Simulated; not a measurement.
## Zr: computed property card

Zr:
```
Zr
1.0
    3.18328     0.00000     0.00000
   -1.59164     2.75680     0.00000
    0.00000     0.00000     5.11806
Zr
2
Direct
  0.33333   0.66667   0.75000
  0.66667   0.33333   0.25000
```

Space group P6_3/mmc (No. 194), hcp (Mg type); conventional cell a = 3.1833 Å, b = 3.1833 Å, c = 5.1181 Å, α = 90.00°, β = 90.00°, γ = 120.00°.

Method: the unnamed program at the PBEsol level (PAW). Structure relaxed to zero pressure with the same functional. Other levels are named where they apply.

### Cell and energy

- Volume per atom: 22.46 Å³
- Density: 6.75 g/cm³

### Electronic structure

Electronic character: metallic (no gap)
Density of states at the Fermi level: 0.90 states/eV per atom (mean over ±0.08 eV)

### Mechanics

* **Bulk modulus (Birch–Murnaghan fit)**: 97.6 GPa
* **Pressure derivative B′**: 2.9
* **Elastic constants (relaxed ions, GPa)**: C11 = 135, C12 = 79.2, C13 = 72.7, C33 = 172, C44 = 22.5
* **Mechanical stability**: stable (all eigenvalues of C positive)
* **Hill bulk and shear moduli**: 98.7 and 28.2 GPa
* **Young's modulus**: 77.3 GPa
* **Poisson's ratio**: 0.37
* **Debye temperature from the elastic constants**: 243 K

Measured values beside these (the calculation is for a static lattice, so differences also hold thermal and zero-point effects unless the basis says static lattice):

| quantity | measured | PBEsol | basis and source |
|---|---|---|---|
| V (Å³/atom) | 23.18 | 22.46 | static lattice; 0 K; as given in K. Lejaeghere, V. Van Speybroeck, G. Van Oost et al., Critical reviews in solid state and materials sciences (2013), arXiv:1204.2733 |
| B₀ (GPa) | 95.9 | 97.6 | static lattice; 0 K; zero-point energy and finite temperature contributions removed; sources disagree; as given in Vázquez-Parga, Fernández-Martínez, Viñes, J. Chem. Theory Comput. (2023), doi:10.1021/acs.jctc.3c00612 |
| C11 (GPa) | 155 | 135 | 0 K or low temperature; 4 K; as given in Emmanuel Clouet, Physical Review B (2012), arXiv:1210.1082 |
| C12 (GPa) | 67.2 | 79.2 | 0 K or low temperature; 4 K; as given in Emmanuel Clouet, Physical Review B (2012), arXiv:1210.1082 |
| C13 (GPa) | 64.6 | 72.7 | 0 K or low temperature; 4 K; as given in Emmanuel Clouet, Physical Review B (2012), arXiv:1210.1082 |
| C33 (GPa) | 172 | 172 | 0 K or low temperature; 4 K; as given in Emmanuel Clouet, Physical Review B (2012), arXiv:1210.1082 |
| C44 (GPa) | 36.3 | 22.5 | 0 K or low temperature; 4 K; as given in Emmanuel Clouet, Physical Review B (2012), arXiv:1210.1082 |

The PBEsol relaxation kept the symmetry of its start. No spin polarisation was allowed. As this level gives no gap, shear constants depend on the k-mesh and smearing (Fermi–Dirac, 0.1 eV here). Axis ratios of metals converge slowly with the k-mesh, so a and c are less sure than the volume. Scalar-relativistic: spin–orbit coupling is off unless named, which matters more the heavier the elements.

Potentials: the later of the program's two PAW sets.
